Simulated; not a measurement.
# C3H7S radical: one molecule under many settings, part 2 of 2

Gaussian basis; the settings change from run to run. Earlier steps stand in the parts before.

## 7. rPW86-PBE/def2-TZVPD

This run has a point charge of 0.50 e beside it, rVV10 dispersion.

File in.yaml:

```yaml
crystal:
  periodic: [false, false, false]
  atoms:
    - {symbol: C, position_ang: [-0.466537, 0.974568, -0.703943]}
    - {symbol: C, position_ang: [-0.058035, -0.446592, -0.346120]}
    - {symbol: C, position_ang: [0.641758, -0.530955, 1.002151]}
    - {symbol: S, position_ang: [-1.424554, -1.608685, -0.483687]}
    - {symbol: H, position_ang: [-0.925739, 1.016636, -1.691778]}
    - {symbol: H, position_ang: [-1.186962, 1.360658, 0.021385]}
    - {symbol: H, position_ang: [0.405825, 1.634634, -0.692991]}
    - {symbol: H, position_ang: [0.628292, -0.820581, -1.121956]}
    - {symbol: H, position_ang: [1.516374, 0.126023, 1.017839]}
    - {symbol: H, position_ang: [-0.029777, -0.212693, 1.803354]}
    - {symbol: H, position_ang: [0.964655, -1.549911, 1.216446]}
basis:
  gaussian: {orbitals: def2-TZVPD, point_charges: [{charge: 0.50, position_ang: [5.663, 0.298, 0.186]}]}
magnetization: {spin_polarized: true, initial_magnetization: 1}
hamiltonian: {xc: {name: rPW86-PBE}, dispersion: rvv10}
```

Launch:

```
> dft run in.yaml --threads 4 --pin off --events-out ev --progress --plain --max-ram 10444MiB
```

What it wrote, shortened:

```text
Functional definition: rPW86-PBE+rVV10
  name "rPW86-PBE+rVV10"
  cite "Murray, Lee & Langreth, J. Chem. Theory Comput. 5, 2754 (2009) doi:10.1021/ct900365q"
  cite "Perdew, Burke & Ernzerhof, Phys. Rev. Lett. 77, 3865 (1996) doi:10.1103/PhysRevLett.77.3865"
  cite "Vydrov & Van Voorhis, J. Chem. Phys. 133, 244103 (2010) doi:10.1063/1.3521275"
  cite "Sabatini, Gorni & de Gironcoli, Phys. Rev. B 87, 041108(R) (2013) doi:10.1103/PhysRevB.87.041108"
  parent "pbe"
[...]
1172 factors; their error is unknown
[...]
mean field -14074.38415538 eV, -517.2240777502 hartree, gradient 4.9e-6 eV, S^2 0.754055; 3 other end points of the search recorded, 0 dependent functions left out
reference -14074.38430141 eV, -517.2240831164 hartree; 21, 20 occupied and 199, 200 virtual orbitals, 1172 factors
Total energy: -14074.38430141 eV, -517.2240831164 hartree
```

Wall time 57 s (4 threads of Arm Neoverse V1, shared host); peak memory 0.76 GiB.

⟨S²⟩ 0.754.

## 8. B97M-V/def2-TZVPD

This run has charge +1, multiplicity 1.

in.yaml, as its differences from that of step 7:

```diff
@@ -15,4 +15,5 @@
 basis:
-  gaussian: {orbitals: def2-TZVPD, point_charges: [{charge: 0.50, position_ang: [5.663, 0.298, 0.186]}]}
-magnetization: {spin_polarized: true, initial_magnetization: 1}
-hamiltonian: {xc: {name: rPW86-PBE}, dispersion: rvv10}
+  gaussian: {orbitals: def2-TZVPD}
+total_charge: 1
+hamiltonian: {xc: {name: B97M-V}}
+output: {forces: true}
```

The command is unchanged.

What it wrote, shortened:

```text
Functional definition: B97M-V
  name "B97M-V"
  cite "Mardirossian & Head-Gordon, J. Chem. Phys. 142, 074111 (2015) doi:10.1063/1.4907719"
  cite "Becke, J. Chem. Phys. 107, 8554 (1997) doi:10.1063/1.475007"
  cite "Vydrov & Van Voorhis, J. Chem. Phys. 133, 244103 (2010) doi:10.1063/1.3521275"
  # Of w^i u^j: cxij and so on, Table III.
[...]
  gx(w, u) = cx00 + cx01*u + cx02*u^2 + (cx10 + cx11*u)*w
  gss(w, u) = css00 + css02*u^2 + css10*w + (css32*w^3 + css42*w^4)*u^2
  gos(w, u) = cos00 + cos01*u + cos03*u^3 + cos10*w + cos32*w^3*u^2
[...]
      + integral(e_c_pw_mod_opposite_spin*gos(b97_w_opposite, b97_u_opposite)) + vv10(b, c)
1172 factors; their error is unknown
[...]
mean field -14048.21850978 eV, -516.2625080098 hartree, gradient 8.7e-6 eV, S^2 0.000000; 5 other end points of the search recorded, 0 dependent functions left out
[...]
Atom 1 at    -0.058035    -0.446592    -0.346120 Å, force    -2.221636     0.379923     1.774164 eV/Å
Atom 2 at     0.641758    -0.530955     1.002151 Å, force     0.687392    -0.601487     0.322041 eV/Å
Atom 3 at    -1.424554    -1.608685    -0.483687 Å, force     1.473646     0.700765    -0.338343 eV/Å
Atom 4 at    -0.925739     1.016636    -1.691778 Å, force     0.060398     0.182714     0.157729 eV/Å
Atom 5 at    -1.186962     1.360658     0.021385 Å, force     0.141228    -0.226168    -0.067277 eV/Å
Atom 6 at     0.405825     1.634634    -0.692991 Å, force    -0.119873    -0.325346    -0.026115 eV/Å
Atom 7 at     0.628292    -0.820581    -1.121956 Å, force     0.235040    -0.535457    -0.624398 eV/Å
Atom 8 at     1.516374     0.126023     1.017839 Å, force    -0.227490    -0.178531    -0.193517 eV/Å
Atom 9 at    -0.029777    -0.212693     1.803354 Å, force     0.009362    -0.046552    -0.271200 eV/Å
Atom 10 at     0.964655    -1.549911     1.216446 Å, force     0.039281     0.211373     0.125446 eV/Å
Dipole moment:     0.069323    -0.048868    -0.088000 e Å
```

Run time: 34 s. Hardware: 4 threads of Arm Neoverse V1, shared host; peak memory 0.68 GiB.

Largest force 2.868 eV/Å.

## 9. B3LYP5/6-31++G**

Set apart from the defaults: a point charge of 2.00 e beside it.

in.yaml, as its differences from that of step 8:

```diff
@@ -15,5 +15,4 @@
 basis:
-  gaussian: {orbitals: def2-TZVPD}
-total_charge: 1
-hamiltonian: {xc: {name: B97M-V}}
-output: {forces: true}
+  gaussian: {orbitals: "6-31++G**", point_charges: [{charge: 2.00, position_ang: [4.266, 0.015, 0.474]}]}
+magnetization: {spin_polarized: true, initial_magnetization: 1}
+hamiltonian: {xc: {name: B3LYP5}}
```

The command is unchanged.

What it wrote, shortened:

```text
Functional definition: B3LYP5
  name "B3LYP5"
  cite "Stephens, Devlin, Chabalowski & Frisch, J. Phys. Chem. 98, 11623 (1994) doi:10.1021/j100096a001"
  cite "Becke, Phys. Rev. A 38, 3098 (1988) doi:10.1103/PhysRevA.38.3098"
  cite "Lee, Yang & Parr, Phys. Rev. B 37, 785 (1988) doi:10.1103/PhysRevB.37.785"
  cite "Vosko, Wilk & Nusair, Can. J. Phys. 58, 1200 (1980) doi:10.1139/p80-159"
[...]
1282 factors; their error is unknown
[...]
mean field -14058.63854677 eV, -516.6454373062 hartree, gradient 2.5e-5 eV, S^2 1.682503; 8 other end points of the search recorded, 0 dependent functions left out
reference -14058.63891585 eV, -516.6454508699 hartree; 21, 20 occupied and 101, 102 virtual orbitals, 1282 factors
Total energy: -14058.63891585 eV, -516.6454508699 hartree
```

Run time: 13 s. Hardware: 4 threads of Arm Neoverse V1, shared host; peak memory 0.56 GiB.

⟨S²⟩ 1.683. The spin excess of 0.93 shows a contaminated determinant.

## 10. CAM-B3LYP/def2-SVPD

Options: finite nuclei, D4 dispersion, the search for lower states set to off.

in.yaml, as its differences from that of step 9:

```diff
@@ -15,4 +15,6 @@
 basis:
-  gaussian: {orbitals: "6-31++G**", point_charges: [{charge: 2.00, position_ang: [4.266, 0.015, 0.474]}]}
+  gaussian: {orbitals: def2-SVPD, nuclear_model: gaussian}
 magnetization: {spin_polarized: true, initial_magnetization: 1}
-hamiltonian: {xc: {name: B3LYP5}}
+hamiltonian: {xc: {name: CAM-B3LYP}, dispersion: d4}
+scf: {lower_state_search: off}
+output: {forces: true}
```

The command is unchanged.

What it wrote, shortened:

```text
Functional definition: CAM-B3LYP
  name "CAM-B3LYP"
  cite "Yanai, Tew & Handy, Chem. Phys. Lett. 393, 51 (2004) doi:10.1016/j.cplett.2004.06.011"
  cite "Iikura, Tsuneda, Yanai & Hirao, J. Chem. Phys. 115, 3540 (2001) doi:10.1063/1.1383587"
  cite "Becke, Phys. Rev. A 38, 3098 (1988) doi:10.1103/PhysRevA.38.3098"
  cite "Lee, Yang & Parr, Phys. Rev. B 37, 785 (1988) doi:10.1103/PhysRevB.37.785"
  cite "Vosko, Wilk & Nusair, Can. J. Phys. 58, 1200 (1980) doi:10.1139/p80-159"
[...]
  # Exact exchange under (alpha + beta erf(omega r))/r, Becke's under what is left of 1/r.
[...]
1230 factors; their error is unknown
501 factors; integrals over basis functions are off by at most 2.1e-5 eV
[...]
mean field -14052.53797577 eV, -516.4212454572 hartree, gradient 1.7e-6 eV, S^2 0.753687; 0 other end points of the search recorded, 0 dependent functions left out
[...]
Atom 2 at     0.641758    -0.530955     1.002151 Å, force     0.000739    -0.012658    -0.049494 eV/Å
Atom 3 at    -1.424554    -1.608685    -0.483687 Å, force    -0.241719    -0.209571    -0.028013 eV/Å
Atom 4 at    -0.925739     1.016636    -1.691778 Å, force    -0.078545     0.010165    -0.185649 eV/Å
Atom 5 at    -1.186962     1.360658     0.021385 Å, force    -0.131822     0.071293     0.133251 eV/Å
Atom 6 at     0.405825     1.634634    -0.692991 Å, force     0.156757     0.113166     0.001874 eV/Å
Atom 7 at     0.628292    -0.820581    -1.121956 Å, force     0.115489    -0.032592    -0.103883 eV/Å
Atom 8 at     1.516374     0.126023     1.017839 Å, force     0.154511     0.116268    -0.001601 eV/Å
Atom 9 at    -0.029777    -0.212693     1.803354 Å, force    -0.122776     0.058992     0.147156 eV/Å
Atom 10 at     0.964655    -1.549911     1.216446 Å, force     0.066501    -0.186801     0.037549 eV/Å
Dipole moment:     0.301720     0.253697     0.027865 e Å
Checks for a lower state left out: stability, starts, cluster_reference, orbital_swaps, neighbouring_geometries, increment
```

Run time: 3.2 s. Hardware: 4 threads of Arm Neoverse V1, shared host.

Largest force 0.321 eV/Å, dipole 1.90 D, ⟨S²⟩ 0.754.

## 11. All runs side by side

```
               level  charge  multiplicity               geometry  functions  energy (eV)   time
 revPBE0/def2-mTZVPP       0             2                relaxed        119   -14058.407    9 s
          wB97/6-31G       0             2                relaxed         54   -14057.178   12 s
 r2SCANh/aug-cc-pVDZ       0             2                relaxed        159   -14057.209   21 s
       SPW92/cc-pVTZ       0             4                relaxed        222   -13987.566  2.8 s
     PBE0/def2-mTZVP       0             2                 shaken        100   -14078.768    7 s
rPW86-PBE/def2-TZVPD       0             2  relaxed, point charge        220   -14074.384   57 s
   B97M-V/def2-TZVPD       1             1                relaxed        220   -14048.219   34 s
    B3LYP5/6-31++G**       0             2  relaxed, point charge        122   -14058.639   13 s
 CAM-B3LYP/def2-SVPD       0             2                relaxed        143   -14052.713  3.2 s
```

## 12. Results

This closing draws on all 2 parts.

| quantity | value |
| --- | --- |
| runs | 9 |
| quickest | SPW92/cc-pVTZ, 2.8 s |
| slowest | rPW86-PBE/def2-TZVPD, 57 s |
| spread of total energies, same state and geometry | 5.7 eV |
| dipole, same state and geometry | 1.90 to 2.13 D |

In words: Run time spans a factor of 21, from SPW92/cc-pVTZ to rPW86-PBE/def2-TZVPD. The jobs differ in tasks and options as well as level. At the PBE0-D4/def2-TZVP geometry and in the same state, runs without warnings or point charges leave forces up to 1.36 eV/Å (wB97/6-31G), against 8.1 eV/Å where the atoms were moved. At that geometry and state the dipole changes by 12 % between the lowest and highest value.
